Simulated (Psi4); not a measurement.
# HSE06/cc-pVDZ run of C4H6 (Bicyclo[1.1.0]butane)

What is the vertical ionisation energy of C4H6 (Bicyclo[1.1.0]butane) at HSE06/cc-pVDZ? 

The calculation is run with Psi4 1.11.

4 further runs of the same task are left out: 1 that didn't finish, 3 set aside as unsound or not needed.

**What was measured.**

From NIST CCCBDB, for the gas: dipole moment 0.68 D.

How close the calculation comes is told below.

## Step 1: Starting point

The species is C4H6 (10 atoms), meant as a singlet with charge 0. As SMILES, `C1C2CC12`. The shape is that of a PBE0-D4/def2-TZVP optimisation.

Bond lengths: C1–C2 1.489 Å, C2–C3 1.489 Å, C1–C4 1.489 Å, C2–C4 1.478 Å, C3–C4 1.489 Å, C1–H5 1.086 Å, C1–H6 1.091 Å, C2–H7 1.078 Å, C3–H8 1.091 Å, C3–H9 1.086 Å, C4–H10 1.078 Å. Some angles: C1–C2–C3 98.3°, C1–C2–C4 60.3°, C3–C2–C4 60.3°, C2–C1–C4 59.5°, C2–C3–C4 59.5°, C1–C4–C2 60.3°, C1–C4–C3 98.3°, C2–C4–C3 60.3°, C1–C2–H7 130.1°, C3–C2–H7 130.1°.

## Step 2: Energy and forces at HSE06/cc-pVDZ

The input, job.json:

```json
{
  "schema_name": "qcschema_input",
  "schema_version": 1,
  "molecule": {
    "schema_name": "qcschema_molecule",
    "schema_version": 2,
    "symbols": ["C", "C", "C", "C", "H", "H", "H", "H", "H", "H"],
    "geometry": [-0.94554336, 1.75033993, -0.95669275, -0.90721972, -1.04609569, -0.64211004, 0.44280063, -1.16091545, 1.82460616, 1.44051933, 0.42093649, -0.27845114, -1.09819544, 2.46921064, -2.87295063, -1.88794978, 2.9055673, 0.46700802, -1.32430117, -2.52338909, -1.98024401, -0.39062529, -0.23417486, 3.46660809, 1.45881188, -2.89273606, 2.24962447, 3.21170293, 0.31123789, -1.27739817],
    "molecular_charge": 0,
    "molecular_multiplicity": 1,
    "fix_symmetry": "c1",
    "fix_com": true,
    "fix_orientation": true
  },
  "driver": "gradient",
  "model": {
    "method": "hse06",
    "basis": "cc-pVDZ"
  },
  "keywords": {
    "puream": true,
    "e_convergence": 1e-09,
    "d_convergence": 1e-08,
    "scf_type": "pk",
    "dft_radial_points": 99,
    "dft_spherical_points": 590,
    "scf_properties": ["LOWDIN_CHARGES", "WIBERG_LOWDIN_INDICES", "MULLIKEN_CHARGES"]
  }
}
```

Started as:

```bash
$ psi4 --qcschema job.json -n 1 --memory 1600MB
```

stdout:

```text
[...]
  Running in c1 symmetry.
[...]
  Nuclear repulsion =  116.967317420389790
[...]
  Multiplicity = 1
[...]
  Nalpha       = 15
  Nbeta        = 15
[...]
    Number of basis functions: 86
[...]
   @RKS iter   1:  -155.44991761640796    2.85506e-01   8.84857e-03 ADIIS/DIIS
[...]
   @RKS iter  11:  -155.78263304567517   -1.42109e-13   2.45284e-09 DIIS
[...]
    Orbital Energies [Eh]
    ---------------------
    Doubly Occupied:
       1A    -10.229366     2A    -10.228963     3A    -10.228297
       4A    -10.228198     5A     -0.938192     6A     -0.691384
       7A     -0.575311     8A     -0.573730     9A     -0.515916
      10A     -0.428511    11A     -0.418956    12A     -0.360349
      13A     -0.319006    14A     -0.308209    15A     -0.239595
[...]
  @RKS Final Energy:  -155.78263304567517
   => Energetics <=
    Nuclear Repulsion Energy =            116.9673174203897901
    One-Electron Energy =                -439.5503854964087509
    Two-Electron Energy =                 185.3350770953020685
    DFT Exchange-Correlation Energy =     -18.5346420649582804
    Empirical Dispersion Energy =           0.0000000000000000
    VV10 Nonlocal Energy =                  0.0000000000000000
    Total Energy =                       -155.7826330456751691
[...]
 Multipole Moments:
 ------------------------------------------------------------------------------------
     Multipole            Electronic (a.u.)      Nuclear  (a.u.)        Total (a.u.)
 ------------------------------------------------------------------------------------
 L = 1.  Multiply by 2.5417464519 to convert [e a0] to [Debye]
 Dipole X            :         -0.0262411            0.1527844            0.1265433
 Dipole Y            :          0.0302948           -0.1786925           -0.1483977
 Dipole Z            :          0.0447407           -0.2632388           -0.2184982
 Magnitude           :                                                    0.2928763
[...]
  Mulliken Charges: (a.u.)
   Center  Symbol    Alpha    Beta     Spin     Total
       1     C     2.98147  2.98147  0.00000  0.03707
       2     C     3.06137  3.06137  0.00000 -0.12275
       3     C     2.98146  2.98146  0.00000  0.03707
       4     C     3.06139  3.06139  0.00000 -0.12278
       5     H     0.48050  0.48050  0.00000  0.03899
       6     H     0.48394  0.48394  0.00000  0.03211
       7     H     0.49270  0.49270  0.00000  0.01460
       8     H     0.48394  0.48394  0.00000  0.03211
       9     H     0.48050  0.48050  0.00000  0.03899
      10     H     0.49271  0.49271  0.00000  0.01458
[...]
  -Total Gradient:
     Atom            X                  Y                   Z
    ------   -----------------  -----------------  -----------------
       1       -0.000128904451     0.000345327756    -0.000531860805
       2        0.004054981113     0.000997613159    -0.000974737331
       3        0.000279558601    -0.000507138700     0.000279033828
       4       -0.002350156008    -0.003012011765    -0.001976277841
       5        0.000384609956    -0.002047917791     0.005715184057
       6        0.002823585776    -0.003517921961    -0.004027000761
       7        0.001466101710     0.004869770339     0.004364866166
       8        0.002370534923    -0.002566727860    -0.004934189390
       9       -0.003044162473     0.005139430901    -0.001151879215
      10       -0.005854260308     0.000297339422     0.003233577055
[...]
```

Wall time 2.1 min (1 thread of Intel Xeon Platinum 8259CL at 2.50GHz (Skylake/Cascade Lake), shared host); peak memory 1.1 GiB.

## Step 3: The doublet cation, same level

The input, input.in:

```
memory 1600 mb

molecule {
  1 2
  C
  C 1 R2
  C 2 R3 1 A3
  C 2 R4 3 A4 1 D4
  H 1 R5 2 A5 4 D5
  H 1 R6 5 A6 2 D6
  H 2 R7 4 A7 3 D7
  H 3 R8 2 A8 7 D8
  H 3 R9 8 A9 2 D9
  H 4 R10 2 A10 7 D10

  R2 = 1.489282
  R3 = 1.489277
  A3 = 98.33979
  R4 = 1.477562
  A4 = 60.26038
  D4 = 48.61164
  R5 = 1.086054
  A5 = 116.96331
  D5 = 106.90453
  R6 = 1.090876
  A6 = 114.49055
  D6 = -146.17489
  R7 = 1.07762
  A7 = 129.71318
  D7 = -119.37528
  R8 = 1.090878
  A8 = 119.06915
  D8 = -132.74394
  R9 = 1.086054
  A9 = 114.49021
  D9 = -145.41238
  R10 = 1.077629
  A10 = 129.72603
  D10 = -0.00017
  units angstrom
  symmetry c1
  no_reorient
  no_com
}

set basis cc-pVDZ
set reference uks
set puream true
set e_convergence 1e-09
set d_convergence 1e-08
set scf_type pk
set dft_radial_points 99
set dft_spherical_points 590
set maxiter 100

result, w = gradient('hse06', return_wfn=True)
oeprop(w, 'WIBERG_LOWDIN_INDICES', 'QUADRUPOLE', 'MULLIKEN_CHARGES', title='HSE06')
```

Started as:

```bash
$ psi4 -n 1 input.in input.out
```

input.out (excerpt; [...] marks lines left out):

```text
[...]
  Running in c1 symmetry.
[...]
  Nuclear repulsion =  116.967319342672866
[...]
  Multiplicity = 2
[...]
  Nalpha       = 15
  Nbeta        = 14
[...]
    Number of basis functions: 86
[...]
   @UKS iter   1:  -155.28527542651094    4.50149e-01   6.20544e-03 ADIIS/DIIS
[...]
   @UKS iter  13:  -155.44431808311231   -4.29168e-12   2.20648e-09 DIIS
[...]
   @S^2 Observed:                7.594164653E-01
[...]
  @UKS Final Energy:  -155.44431808311231
   => Energetics <=
    Nuclear Repulsion Energy =            116.9673193426728659
    One-Electron Energy =                -431.5153040439845427
    Two-Electron Energy =                 177.3787084143414461
    DFT Exchange-Correlation Energy =     -18.2750417961420730
    Empirical Dispersion Energy =           0.0000000000000000
    VV10 Nonlocal Energy =                  0.0000000000000000
    Total Energy =                       -155.4443180831123072
[...]
  -Total Gradient:
     Atom            X                  Y                   Z
    ------   -----------------  -----------------  -----------------
       1        0.033497971718    -0.021172412101    -0.019526981167
       2       -0.083951152922    -0.022150192772    -0.019136276819
       3        0.033494077400    -0.022388405589    -0.018119881151
       4        0.016260149505     0.066144192829     0.057157966774
       5        0.000667878577    -0.004660549712     0.004533289866
       6       -0.007306041684     0.009597722642    -0.001504525518
       7        0.003443043896    -0.007664124894    -0.006623082521
       8       -0.007305370100    -0.000097281904     0.009714081628
       9        0.000668607363     0.003810139066    -0.005268399216
      10        0.010526802321    -0.001416456068    -0.001223918307
[...]
 Multipole Moments:
[...]
  Mulliken Charges: (a.u.)
   Center  Symbol    Alpha    Beta     Spin     Total
       1     C     2.95053  2.99127 -0.04074  0.05820
       2     C     3.22298  2.76357  0.45942  0.01345
       3     C     2.95053  2.99127 -0.04074  0.05820
       4     C     3.22308  2.76348  0.45960  0.01344
       5     H     0.43524  0.42609  0.00915  0.13867
       6     H     0.46415  0.37072  0.09342  0.16513
       7     H     0.42705  0.44839 -0.02133  0.12456
       8     H     0.46415  0.37072  0.09343  0.16513
       9     H     0.43524  0.42609  0.00915  0.13867
      10     H     0.42705  0.44839 -0.02134  0.12456
[...]
```

It took 2.7 min on 1 thread of Intel Xeon Platinum 8259CL at 2.50GHz (Skylake/Cascade Lake), shared host; peak memory 1.1 GiB.

## Step 4: Summary of results

Level: HSE06/cc-pVDZ.

| quantity | value |
| --- | --- |
| singlet C4H6: total energy | -155.78263 Eh |
| singlet C4H6: dipole moment | 0.74 D |
| singlet C4H6: HOMO energy | -6.52 eV |
| singlet C4H6: LUMO energy | 1.87 eV |
| singlet C4H6: HOMO–LUMO gap | 8.39 eV |
| singlet C4H6: largest force on an atom | 0.345 eV/Å |
| doublet cation: total energy | -155.44432 Eh |
| doublet cation: HOMO energy (highest over α and β) | -14.73 eV |
| doublet cation: LUMO energy (lowest over α and β) | -11.86 eV |
| doublet cation: ⟨S²⟩ | 0.759 |
| doublet cation: largest force on an atom | 4.572 eV/Å |
| vertical ionisation energy (to the doublet cation) | 9.206 eV |

**Reading.** Removing an electron at fixed nuclei costs 9.21 eV (212 kcal/mol). The largest force (singlet C4H6) is 0.34 eV/Å: the shape isn't a stationary point for this species at this level. −ε(HOMO) before ionisation, 6.52 eV, is 2.69 eV below this ionisation energy. Mulliken charges (singlet C4H6) run from -0.12 on C4 to +0.04 on H5. At HSE06/cc-pVDZ: The measured dipole moment is 0.68 D (NIST CCCBDB); the computed value is 0.06 D (9 %) too high.
